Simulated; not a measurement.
# NH3+ (doublet): one geometry, many settings at scale of all distances = 1.981

Aim: run NH3+ (doublet) at one geometry under a spread of methods and options, and see what each costs and gives.

Program: an electronic-structure code, Gaussian basis. Level of theory: the settings change from run to run. These are calculated values, not measurements.

12 further runs of the same task are left out: 8 that didn't finish, 4 set aside as unsound or not needed.

## (1) What is computed

The geometry derives from a PBE0/def2-TZVP stationary point (not a proven minimum). All distances are scaled together.

4 atoms, charge 1, spin multiplicity 2.

Atoms are counted from 1 here; the program's logs count them from 0.

No contacts short enough for the rule that draws bonds.

## (2) CISD/6-31G

Input file in.yaml:

```yaml
crystal:
  periodic: [false, false, false]
  atoms:
    - {symbol: N, position_ang: [0.000000, 0.000000, 0.000000]}
    - {symbol: H, position_ang: [2.028585, 0.027249, -0.000139]}
    - {symbol: H, position_ang: [-1.037891, 1.743173, -0.005472]}
    - {symbol: H, position_ang: [-0.990694, -1.770422, 0.005610]}
basis:
  gaussian: {orbitals: 6-31G}
total_charge: 1
magnetization: {spin_polarized: false, initial_magnetization: 1}
correlation: {active_space: {ras: {orbitals: [3, 1, 10], electrons: 7, max_holes: 2, max_particles: 2}, fixed_orbitals: true}}
scf: {lower_state_search: light}
```

Started as:

```console
$ dft run in.yaml --threads 1 --pin off --events-out ev --progress --plain --max-ram 2393MiB
```

Standard output:

```text
Functional definition: HF
  name "HF"
  cite "Fock, Z. Phys. 61, 126 (1930) doi:10.1007/BF01340294"
  parent pbe
  exchange = exact_x
  correlation = 0
228 factors; integrals over basis functions are off by at most 2.1e-4 eV
mean field evaluation 1: about -1494.3083 eV, gradient 5.7e1 eV
mean field evaluation 2: about -1494.3098 eV, gradient 5.7e1 eV
mean field evaluation 4: about -1504.0512 eV, gradient 1.9e1 eV
mean field evaluation 8: about -1505.3994 eV, gradient 1.7e-1 eV
mean field evaluation 16: about -1502.4782 eV, gradient 3.2e0 eV
mean field evaluation 32: about -1503.8562 eV, gradient 3.0e-1 eV
mean field evaluation 64: about -1504.2706 eV, gradient 1.7e-1 eV
mean field evaluation 96: about -1494.7239 eV, gradient 9.4e0 eV
mean field evaluation 128: about -1500.0750 eV, gradient 2.6e-1 eV
mean field evaluation 160: about -1503.8562 eV, gradient 3.1e-1 eV
mean field -1505.39965623 eV, -55.3224169700 hartree, gradient 2.0e-6 eV, S^2 0.750000; 12 other end points of the search recorded, 0 dependent functions left out
reference -1505.39965623 eV, -55.3224169700 hartree; 5, 4 occupied and 10, 11 virtual orbitals, 228 factors
state -1510.51634515 eV, -55.5104518195 hartree
Total energy: -1510.51634515 eV, -55.5104518195 hartree
```

Run time: 0.33 s. Hardware: 1 thread of Intel Xeon Platinum 8488C, shared host.

From the report: 860 determinants.

## (3) BCCD(T) on ROHF/6-31G*

Input file in.yaml:

```yaml
crystal:
  periodic: [false, false, false]
  atoms:
    - {symbol: N, position_ang: [0.000000, 0.000000, 0.000000]}
    - {symbol: H, position_ang: [2.028585, 0.027249, -0.000139]}
    - {symbol: H, position_ang: [-1.037891, 1.743173, -0.005472]}
    - {symbol: H, position_ang: [-0.990694, -1.770422, 0.005610]}
basis:
  gaussian: {orbitals: "6-31G*"}
total_charge: 1
magnetization: {spin_polarized: false, initial_magnetization: 1}
correlation: {method: bccd_t, electrons: all}
scf: {lower_state_search: off}
```

Same command.

Standard output (excerpt; [...] marks lines left out):

```text
Functional definition: HF
  name "HF"
  cite "Fock, Z. Phys. 61, 126 (1930) doi:10.1007/BF01340294"
  parent pbe
[...]
231 factors; integrals over basis functions are off by at most 2.8e-4 eV
[...]
mean field -1505.45507421 eV, -55.3244535433 hartree, gradient 2.3e-6 eV, S^2 0.750000; 0 other end points of the search recorded, 0 dependent functions left out
reference -1505.45507421 eV, -55.3244535433 hartree; 5, 4 occupied and 16, 17 virtual orbitals, 231 factors
second order -5.91189642 eV of doubles, -0.09860997 eV of singles
cycle   1  -6.17701217 eV  change   -1.6e-1 eV  update   1.3e-1
[...]
cycle  18  -7.04597550 eV  change    5.9e-6 eV  update   2.8e-6
perturbative correction -0.40956072 eV, -0.0150510788 hartree
Total energy: -1512.91061043 eV, -55.5984394456 hartree
Checks for a lower state left out: stability, starts, cluster_reference, orbital_swaps, neighbouring_geometries, increment
```

Wall time 0.45 s (1 thread of Intel Xeon Platinum 8488C, shared host).

From the report: correlation -7.4555 eV; largest double amplitude 0.19.

## (4) MRCISD+Q(5,3)/6-31G

in.yaml: that of step 3 with these lines changed.

```diff
@@ -8,6 +8,5 @@
 basis:
-  gaussian: {orbitals: "6-31G*"}
+  gaussian: {orbitals: 6-31G, fitting: {mean_field: def2-universal-jkfit}}
 total_charge: 1
 magnetization: {spin_polarized: false, initial_magnetization: 1}
-correlation: {method: bccd_t, electrons: all}
-scf: {lower_state_search: off}
+correlation: {method: fic_mrcisd_q, electrons: outside_noble_gas, active_space: {window: {electrons: 5, orbitals: 3}}}
```

Same command.

Standard output (excerpt; [...] marks lines left out):

```text
Functional definition: HF
  name "HF"
  cite "Fock, Z. Phys. 61, 126 (1930) doi:10.1007/BF01340294"
  parent pbe
[...]
131 factors; integrals over basis functions are off by at most 1.7e-1 eV
[...]
mean field -1505.40067613 eV, -55.3224544505 hartree, gradient 5.3e-7 eV, S^2 0.750000; 12 other end points of the search recorded, 0 dependent functions left out
reference -1505.40067613 eV, -55.3224544505 hartree; 5, 4 occupied and 10, 11 virtual orbitals, 131 factors
state -1505.40067613 eV, -55.3224544505 hartree
contracted CI cycle   1: correlation 0.00000000 eV, 0.0000000000 hartree, residual 1.44e1 eV
contracted CI cycle   2: correlation -4.26622196 eV, -0.1567807654 hartree, residual 4.35e0 eV
contracted CI cycle   3: correlation -4.97623002 eV, -0.1828730803 hartree, residual 1.86e0 eV
contracted CI cycle   4: correlation -5.06578238 eV, -0.1861640689 hartree, residual 6.32e-1 eV
[...]
contracted CI cycle  11: correlation -4.48932842 eV, -0.1649797765 hartree, residual 8.46e-3 eV
contracted CI cycle  12: correlation -4.48933036 eV, -0.1649798476 hartree, residual 3.47e-3 eV
contracted CI cycle  13: correlation -4.48933076 eV, -0.1649798625 hartree, residual 2.10e-3 eV
contracted CI cycle  14: correlation -4.48933098 eV, -0.1649798705 hartree, residual 1.53e-3 eV
contracted CI cycle  15: correlation -4.48933104 eV, -0.1649798729 hartree, residual 8.18e-4 eV
contracted CI cycle  16: correlation -4.48933107 eV, -0.1649798738 hartree, residual 5.08e-4 eV
contracted CI cycle  17: correlation -4.48933108 eV, -0.1649798741 hartree, residual 2.35e-4 eV
contracted CI cycle  18: correlation -4.48933108 eV, -0.1649798741 hartree, residual 8.34e-5 eV
state -1504.27114690 eV, -55.2809450171 hartree; corrected -1509.99465497 eV, -55.4912800590 hartree
state -1505.40067613 eV, -55.3224544505 hartree; corrected -1511.75916031 eV, -55.5561244342 hartree
WARN: 2 active orbitals are nearly empty or full. The corrections depend on them more than the energy does, and are more stable in an active space without them
Total energy: -1511.75916031 eV, -55.5561244342 hartree
```

It took 0.78 s on 1 thread of Intel Xeon Platinum 8488C, shared host.

From the report: 1 determinant; active occupations 2.00, 2.00, 1.00. The report marks this result as in doubt.

## (5) BCCD on ROHF/def2-TZVP

Input file in.yaml:

```yaml
crystal:
  periodic: [false, false, false]
  atoms:
    - {symbol: N, position_ang: [0.000000, 0.000000, 0.000000]}
    - {symbol: H, position_ang: [2.028585, 0.027249, -0.000139]}
    - {symbol: H, position_ang: [-1.037891, 1.743173, -0.005472]}
    - {symbol: H, position_ang: [-0.990694, -1.770422, 0.005610]}
basis:
  gaussian: {orbitals: def2-TZVP}
total_charge: 1
magnetization: {spin_polarized: false, initial_magnetization: 1}
correlation: {method: bccd, electrons: valence}
```

Same command.

Standard output (excerpt; [...] marks lines left out):

```text
Functional definition: HF
  name "HF"
  cite "Fock, Z. Phys. 61, 126 (1930) doi:10.1007/BF01340294"
  parent pbe
[...]
341 factors; integrals over basis functions are off by at most 2.1e-3 eV
[...]
mean field -1506.07690813 eV, -55.3473055183 hartree, gradient 1.6e-6 eV, S^2 0.750000; 16 other end points of the search recorded, 0 dependent functions left out
[...]
determinant -1506.07690813 eV, -55.3473055183 hartree, with singles and doubles -1513.94365905 eV, -55.6364032823 hartree
determinant -1504.99695577 eV, -55.3076180009 hartree, with singles and doubles -1512.21446009 eV, -55.5728563927 hartree
determinant -1504.55078499 eV, -55.2912215273 hartree, with singles and doubles -1512.28931075 eV, -55.5756071035 hartree
determinant -1504.50172856 eV, -55.2894187366 hartree, with singles and doubles -1512.38524662 eV, -55.5791326819 hartree
[...]
determinant -1503.32040054 eV, -55.2460057327 hartree, with singles and doubles -1510.31974283 eV, -55.5032268175 hartree
determinant -1500.90347437 eV, -55.1571853343 hartree, with singles and doubles -1509.26913232 eV, -55.4646175934 hartree
unrestricted determinant -1509.25124315 eV, -55.4639601785 hartree, S^2 2.4247
1 core orbitals not correlated: weight in the atoms' cores, before any rotation towards them, 1.000 or more for the frozen orbitals, at most 0.000 for the correlated occupied ones
reference -1506.07690813 eV, -55.3473055183 hartree; 4, 3 occupied and 44, 45 virtual orbitals, 341 factors
second order -6.84387661 eV of doubles, -0.10921944 eV of singles
cycle   1  -7.59066195 eV  change   -3.8e-1 eV  update   5.8e-2
[...]
cycle  18  -7.71928090 eV  change   -1.5e-6 eV  update   7.6e-6
WARN: the results are in doubt because among natural orbitals full CI differs from the method by -0.290 eV
Total energy: -1513.79618903 eV, -55.6309838590 hartree
In doubt: among natural orbitals full CI differs from the method by -0.290 eV
```

Run time: 5.5 s. Hardware: 1 thread of Intel Xeon Platinum 8488C, shared host.

From the report: correlation -7.7193 eV; largest double amplitude 0.17. Mind the lines of doubt at the end of the log.

## (6) CCSDT(Q)/B on ROHF/def2-SVP

in.yaml: that of step 5 with these lines changed.

```diff
@@ -8,5 +8,6 @@
 basis:
-  gaussian: {orbitals: def2-TZVP}
+  gaussian: {orbitals: def2-SVP, point_charges: [{charge: 0.50, position_ang: [6.931, 0.217, 0.815]}]}
 total_charge: 1
 magnetization: {spin_polarized: false, initial_magnetization: 1}
-correlation: {method: bccd, electrons: valence}
+correlation: {method: ccsdt_q_b, electrons: all}
+accuracy: high
```

Same command.

Standard output (excerpt; [...] marks lines left out):

```text
Functional definition: HF
  name "HF"
  cite "Fock, Z. Phys. 61, 126 (1930) doi:10.1007/BF01340294"
  parent pbe
[...]
576 factors; integrals over basis functions are off by at most 2.9e-9 eV
[...]
mean field -1503.14961520 eV, -55.2397294872 hartree, gradient 2.3e-8 eV, S^2 0.750000; 7 other end points of the search recorded, 0 dependent functions left out
[...]
determinant -1503.14961520 eV, -55.2397294872 hartree, with singles and doubles -1510.26790384 eV, -55.5013217699 hartree
determinant -1502.19456336 eV, -55.2046319795 hartree, with singles and doubles -1508.47229341 eV, -55.4353343036 hartree
determinant -1501.52316773 eV, -55.1799586449 hartree, with singles and doubles -1508.55853055 eV, -55.4385034602 hartree
determinant -1501.43607630 eV, -55.1767580940 hartree, with singles and doubles -1506.84854002 eV, -55.3756624673 hartree
determinant -1500.70842335 eV, -55.1500173415 hartree, with singles and doubles -1506.87651167 eV, -55.3766904061 hartree
determinant -1500.34862639 eV, -55.1367950470 hartree, with singles and doubles -1506.44224358 eV, -55.3607313483 hartree
unrestricted determinant -1506.37618739 eV, -55.3583038282 hartree, S^2 2.4086
reference -1503.14961520 eV, -55.2397294872 hartree; 5, 4 occupied and 24, 25 virtual orbitals, 576 factors
second order -5.95589098 eV of doubles, -0.09824375 eV of singles
cycle   1  -6.04901027 eV  change    9.2e-3 eV  update   1.5e-1
[...]
cycle  54  -7.57870460 eV  change  -6.0e-10 eV  update  8.9e-10
perturbative correction -0.04958208 eV, -0.0018221077 hartree
Total energy: -1510.77790187 eV, -55.5200638518 hartree
```

Wall time 16 s (1 thread of Intel Xeon Platinum 8488C, shared host); peak memory 0.25 GiB.

From the report: correlation -7.6283 eV; T1 0.059; largest double amplitude 0.23.

## (7) All runs side by side

Where basis and cores are those of an earlier FCI/6-31G run (-1511.6175 eV), and the state is the same kind, the miss against it is given. † marks a result that the program doubts.

```tsv
level	correlated	functions	energy (eV)	from FCI (meV)	time
CISD/6-31G	outside noble gas	15	-1510.5163	1101.2	0.33 s
BCCD(T) on ROHF/6-31G*	all	21	-1512.9106		0.45 s
MRCISD+Q(5,3)/6-31G †	outside noble gas	15	-1511.7592	-141.6	0.78 s
BCCD on ROHF/def2-TZVP †	valence	49	-1513.7962		5.5 s
CCSDT(Q)/B on ROHF/def2-SVP (beside a point charge)	all	29	-1510.7779		16 s
```

## (8) Outcome

| quantity | value |
| --- | --- |
| runs | 5 |
| quickest | CISD/6-31G, 0.33 s |
| slowest | CCSDT(Q)/B on ROHF/def2-SVP (beside a point charge), 16 s |

What this shows: Total energies in different bases, with other cores or another treatment of relativity can't be set against each other. CCSDT(Q)/B on ROHF/def2-SVP (beside a point charge) took 47 times as long as CISD/6-31G; the jobs differ in more than the method. Among the correlated runs with a miss given, it spans -142 to +1101 meV.
